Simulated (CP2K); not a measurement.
**B3LYP/6-31G(d) (spherical functions) run of CHCl3 (chloroform)**

What is the vertical singlet–triplet gap of CHCl3 (chloroform) at B3LYP/6-31G* (spherical functions)? 

The calculation is run with CP2K 2026.2.

7 further runs of the same task are left out: 5 that didn't finish, 2 set aside as unsound or not needed.

**Measured values to compare with.**

NIST CCCBDB quotes, for the gas: dipole moment 1.01 D.

The runs below are set against these values where they give the same quantity.

## 1. The structure to begin with

CHCl3 has 5 atoms, charge 0, and is taken as a singlet. SMILES: `ClC(Cl)Cl`. Geometry: relaxed at PBE0-D4/def2-TZVP.

Bond lengths: Cl1–C2 1.759 Å, C2–Cl3 1.759 Å, C2–Cl4 1.759 Å, C2–H5 1.085 Å. Angles: Cl1–C2–Cl3 111.2°, Cl1–C2–Cl4 111.2°, Cl3–C2–Cl4 111.1°, Cl1–C2–H5 107.7°, Cl3–C2–H5 107.7°, Cl4–C2–H5 107.7°.

## 2. The energy at B3LYP/6-31G(d) (spherical functions)

Contents of run.inp:

```
&GLOBAL
  PROJECT run
  RUN_TYPE ENERGY
  PRINT_LEVEL MEDIUM
&END GLOBAL
&FORCE_EVAL
  METHOD QS
  &DFT
    BASIS_SET_FILE_NAME ./6_31gs.basis
    POTENTIAL_FILE_NAME POTENTIAL
    ! Quickstep
    &QS
      METHOD GAPW
      EPS_DEFAULT 1.0E-10
    &END QS
    &MGRID
      CUTOFF 280
      REL_CUTOFF 50
      NGRIDS 4
    &END MGRID
    ! cluster boundary conditions
    &POISSON
      PERIODIC NONE
      POISSON_SOLVER MULTIPOLE
    &END POISSON
    &SCF
      SCF_GUESS ATOMIC
      EPS_SCF 1.0E-07
      MAX_SCF 80
      ADDED_MOS 10
      &DIAGONALIZATION
        ALGORITHM STANDARD
      &END DIAGONALIZATION
      &MIXING
        METHOD DIRECT_P_MIXING
        ALPHA 0.4
      &END MIXING
    &END SCF
    ! functional
    &XC
      &XC_FUNCTIONAL
        &HYB_GGA_XC_B3LYP
        &END HYB_GGA_XC_B3LYP
      &END XC_FUNCTIONAL
      &HF
        FRACTION 0.2
        &SCREENING
          EPS_SCHWARZ 1.0E-10
        &END SCREENING
        &MEMORY
          MAX_MEMORY 1050
        &END MEMORY
      &END HF
    &END XC
    ! extra output
    &PRINT
      &MOMENTS
        PERIODIC F
        REFERENCE COM
        MAX_MOMENT 1
      &END MOMENTS
      &MO ON
        ENERGIES T
        OCCUPATION_NUMBERS T
        NDIGITS 6
        &EACH
          QS_SCF 0
        &END EACH
        ADD_LAST NUMERIC
      &END MO
      &LOWDIN ON
      &END LOWDIN
      &HIRSHFELD OFF
      &END HIRSHFELD
    &END PRINT
  &END DFT
  ! atoms, cell and kinds
  &SUBSYS
    &CELL
      ABC 9.4 9.2 9.8
      PERIODIC NONE
    &END CELL
    &COORD
      Cl    -0.671480     0.393200     1.545220
      C      0.050100     0.086910    -0.029470
      Cl     1.233860    -1.211460     0.056410
      Cl    -1.182490    -0.256800    -1.236530
      H      0.570000     0.988150    -0.335650
    &END COORD
    &TOPOLOGY
      &CENTER_COORDINATES
      &END CENTER_COORDINATES
    &END TOPOLOGY
    &KIND Cl
      BASIS_SET 6-31Gs
      POTENTIAL ALL
      LEBEDEV_GRID 194
      RADIAL_GRID 100
    &END KIND
    &KIND C
      BASIS_SET 6-31Gs
      POTENTIAL ALL
      LEBEDEV_GRID 194
      RADIAL_GRID 100
    &END KIND
    &KIND H
      BASIS_SET 6-31Gs
      POTENTIAL ALL
      LEBEDEV_GRID 194
      RADIAL_GRID 100
    &END KIND
  &END SUBSYS
&END FORCE_EVAL
```

Command:

```sh
$ OMP_NUM_THREADS=1 cp2k.psmp run.inp > run.out
```

Log:

```text
CP2K| version string:                                       CP2K version 2026.2
[...]
 GLOBAL| Method name                                                        CP2K
[...]
 GLOBAL| Run type                                                         ENERGY
[...]
 DFT| Spin restricted Kohn-Sham (RKS) calculation                            RKS
 DFT| Multiplicity                                                             1
[...]
 DFT| Charge                                                                   0
[...]
 FUNCTIONAL| HYB_GGA_XC_B3LYP:
[...]
 QS| Method:                                                                GAPW
[...]
 QS| Density cutoff [a.u.]:                                                140.0
[...]
 QS| Relative density cutoff [a.u.]:                                        25.0
[...]
                             - Atoms:                                          5
[...]
                             - Spherical basis functions:                     70
[...]
 Number of electrons:                                                         58
[...]
     1 P_Mix/Diag. 0.40E+00    4.5     0.40468383     -1419.8440860864 -1.42E+03
[...]
    14 DIIS/Diag.  0.22E-07    1.2     9.2734E-09     -1419.2669143805  1.36E-12
  *** SCF run converged in    14 steps ***
[...]
  Overlap energy of the core charge distribution:               0.00000107063566
  Self energy of the core charge distribution:               -627.05049976804833
  Core Hamiltonian energy:                                   -803.54991937321415
  Hartree energy:                                             150.92365902338415
  Exchange-correlation energy:                                -10.52307580520456
  Hartree-Fock Exchange energy:                               -17.64131988008869
[...]
                     Mulliken Population Analysis
 #  Atom  Element  Kind  Atomic population                           Net charge
       1     Cl       1         16.954445                              0.045555
       2     C        2          6.410378                             -0.410378
       3     Cl       1         16.955121                              0.044879
       4     Cl       1         16.955367                              0.044633
       5     H        3          0.724688                              0.275312
 # Total charge                             58.000000                 -0.000000
[...]
  Dipole moment [Debye]
    X=  0.6085980E+00 Y=  0.1055456E+01 Z= -0.3494457E+00  Total=      1.2674742
 ENERGY| Total FORCE_EVAL ( QS ) energy [hartree]          -1419.266914380458047
[...]
```

Wall time 21 s (1 thread of Arm Neoverse V1, shared host); peak memory 0.51 GiB.

## 3. The triplet, same level

Contents of qs.inp:

```
&GLOBAL
  PROJECT_NAME qs
  RUN_TYPE ENERGY
  PRINT_LEVEL MEDIUM
&END GLOBAL
&FORCE_EVAL
  METHOD Quickstep
  &DFT
    BASIS_SET_FILE_NAME ./6_31gs.basis
    POTENTIAL_FILE_NAME POTENTIAL
    MULTIPLICITY 3
    SPIN_POLARIZED T
    # Quickstep
    &QS
      METHOD GAPW
      EPS_DEFAULT 1.0E-10
    &END QS
    &MGRID
      CUTOFF 280
      REL_CUTOFF 50
      NGRIDS 4
    &END MGRID
    # no periodic images
    &POISSON
      PERIODIC NONE
      POISSON_SOLVER MULTIPOLE
    &END POISSON
    &SCF
      SCF_GUESS ATOMIC
      EPS_SCF 1.0E-06
      MAX_SCF 50
      &OT
        MINIMIZER DIIS
        PRECONDITIONER FULL_ALL
      &END OT
      &OUTER_SCF
        EPS_SCF 1.0E-06
        MAX_SCF 5
      &END OUTER_SCF
    &END SCF
    # functional
    &XC
      &XC_FUNCTIONAL
        &HYB_GGA_XC_B3LYP
        &END HYB_GGA_XC_B3LYP
      &END XC_FUNCTIONAL
      &HF
        FRACTION 0.2
        &SCREENING
          EPS_SCHWARZ 1.0E-10
        &END SCREENING
        &MEMORY
          MAX_MEMORY 1050
        &END MEMORY
      &END HF
    &END XC
    # extra output
    &PRINT
      &MOMENTS
        PERIODIC F
        REFERENCE COM
        MAX_MOMENT 1
      &END MOMENTS
      &MO_CUBES
        NLUMO 5
        NHOMO -1
        WRITE_CUBE F
      &END MO_CUBES
      &LOWDIN ON
      &END LOWDIN
      &HIRSHFELD OFF
      &END HIRSHFELD
      &MO_MOLDEN ON
        NDIGITS 8
        NLUMO 5
      &END MO_MOLDEN
    &END PRINT
  &END DFT
  # structure
  &SUBSYS
    # box in angstrom
    &CELL
      ABC 9.4 9.2 9.8
      PERIODIC NONE
    &END CELL
    &COORD
      Cl    -0.671480     0.393200     1.545220
      C      0.050100     0.086910    -0.029470
      Cl     1.233860    -1.211460     0.056410
      Cl    -1.182490    -0.256800    -1.236530
      H      0.570000     0.988150    -0.335650
    &END COORD
    &TOPOLOGY
      &CENTER_COORDINATES
      &END CENTER_COORDINATES
    &END TOPOLOGY
    &KIND Cl
      BASIS_SET 6-31Gs
      POTENTIAL ALL
      LEBEDEV_GRID 194
      RADIAL_GRID 100
    &END KIND
    &KIND C
      BASIS_SET 6-31Gs
      POTENTIAL ALL
      LEBEDEV_GRID 194
      RADIAL_GRID 100
    &END KIND
    &KIND H
      BASIS_SET 6-31Gs
      POTENTIAL ALL
      LEBEDEV_GRID 194
      RADIAL_GRID 100
    &END KIND
  &END SUBSYS
&END FORCE_EVAL
```

Command:

```sh
$ OMP_NUM_THREADS=1 cp2k.psmp -i qs.inp > qs.out 2>&1
```

Log:

```text
CP2K| version string:                                       CP2K version 2026.2
[...]
 GLOBAL| Method name                                                        CP2K
[...]
 GLOBAL| Run type                                                         ENERGY
[...]
 DFT| Spin unrestricted (spin-polarized) Kohn-Sham calculation               UKS
 DFT| Multiplicity                                                             3
[...]
 DFT| Charge                                                                   0
[...]
 FUNCTIONAL| HYB_GGA_XC_B3LYP:
[...]
 QS| Method:                                                                GAPW
[...]
 QS| Density cutoff [a.u.]:                                                140.0
[...]
 QS| Relative density cutoff [a.u.]:                                        25.0
[...]
                             - Atoms:                                          5
[...]
                             - Spherical basis functions:                     70
[...]
 Number of electrons:                                                         30
[...]
     1 OT DIIS     0.15E+00    5.4     0.30320409     -1348.3487288925 -1.35E+03
[...]
    30 OT DIIS     0.15E+00    2.3     0.00000082     -1419.0469520492 -9.86E-09
  *** SCF run converged in    30 steps ***
[...]
  Overlap energy of the core charge distribution:               0.00000107063566
  Self energy of the core charge distribution:               -627.05049976804833
  Core Hamiltonian energy:                                   -803.31131870381955
  Hartree energy:                                             150.91141685381811
  Exchange-correlation energy:                                -10.51951238457986
  Hartree-Fock Exchange energy:                               -17.62523127971131
[...]
                     Mulliken Population Analysis
 #  Atom  Element  Kind  Atomic population (alpha,beta) Net charge  Spin moment
       1     Cl       1         8.746656     8.188566     0.064778     0.558090
       2     C        2         3.379016     3.060052    -0.439068     0.318964
       3     Cl       1         8.747523     8.189542     0.062935     0.557981
       4     Cl       1         8.746661     8.189683     0.063656     0.556978
       5     H        3         0.380144     0.372157     0.247699     0.007987
 # Total charge and spin       30.000000    28.000000     0.000000     2.000000
[...]
  Dipole moment [Debye]
    X=  0.5772420E+00 Y=  0.1023266E+01 Z= -0.3359737E+00  Total=      1.2219490
[...]
 HOMO - LUMO gap [eV] :    1.739175
 ENERGY| Total FORCE_EVAL ( QS ) energy [hartree]          -1419.046952049164929
[...]
```

Run time: 3.1 min. Hardware: 1 thread of Arm Neoverse V1, shared host; peak memory 0.62 GiB.

## 4. What came out

At B3LYP/6-31G* (spherical functions):

| quantity | value |
| --- | --- |
| singlet: total energy | -1419.26691 Eh |
| singlet: dipole moment | 1.27 D |
| singlet: HOMO energy | -8.49 eV |
| singlet: LUMO energy | -0.96 eV |
| singlet: HOMO–LUMO gap | 7.53 eV |
| triplet: total energy | -1419.04695 Eh |
| triplet: dipole moment | 1.22 D |
| triplet: HOMO energy (highest over α and β) | -2.61 eV |
| triplet: ⟨S²⟩ | 2.004 |
| vertical energy of the triplet above the singlet | 5.985 eV |

**Reading.** At this shape the triplet lies 5.99 eV (138 kcal/mol) above the singlet. At B3LYP/6-31G*: The measured dipole moment is 1.01 D (NIST CCCBDB); the computed value is 0.26 D (25 %) too high.
